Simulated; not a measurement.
Results of PBE0 (PAW) for TlInTe2 (I4/mcm, No. 140).

Run with plane-wave cutoff 460 eV, 4×4×4 k mesh, Fermi–Dirac smearing 0.01 eV, scalar-relativistic PAW data made under PBE.

Cell (measured lattice):

Space group I4/mcm (No. 140); a = 8.4940 Å, b = 8.4940 Å, c = 7.1810 Å, α = 90.00°, β = 90.00°, γ = 90.00°

```
atom  site  symmetry       x       y       z
----  ----  --------  ------  ------  ------
Tl      4a       422  0.0000  0.0000  0.2500
In      4b      -42m  0.0000  0.5000  0.2500
Te      8h      m.2m  0.3187  0.1813  0.0000
```
(The calculation used a cell of 8 atoms; values per cell refer to that cell.)

Q: What does this level give for the band gap, smallest direct gap on the k points sampled and direct gap at Γ?

A: 
- band gap = 1.46 eV
- smallest direct gap on the k points sampled = 1.63 eV
- direct gap at Γ = 3.79 eV

Measured, for comparison: band gap 0.75 ± 0.05 eV (temperature not stated, midpoint of the printed range, thermal gap, spread of authors; as tabulated in arXiv:0804.1639).

Note: cell and atoms aren't relaxed at this level (largest force component 0.09 eV/Å, pressure 0.9 GPa).

Spin–orbit coupling is not included; with these elements it can move the gap by several tenths of an eV or more.

Static lattice: no zero-point or thermal effects.

It cost around 11 core-minutes (rough) of CPU time.
